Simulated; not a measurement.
MgS (rock salt, Fm-3m) is relaxed with DFT-PBEsol with PAW potentials. What lattice parameters of the conventional cell result?

a = 5.182 Å.

Is it a metal or does it have a gap at this level?

A gap of 2.73 eV, indirect.

Measured, for comparison: a (Å) 5.188 [static lattice; 0 K; as given in Tamar Goldzak, Xiao Wang, Hong-Zhou Ye et al., The Journal of Chemical Physics (2022), arXiv:2208.04865] against 5.182. The calculation is for a static lattice.

Symmetry was held in the PBEsol relaxation; phonons on a q-mesh show no instability.

Potentials: the later of the program's two PAW sets.
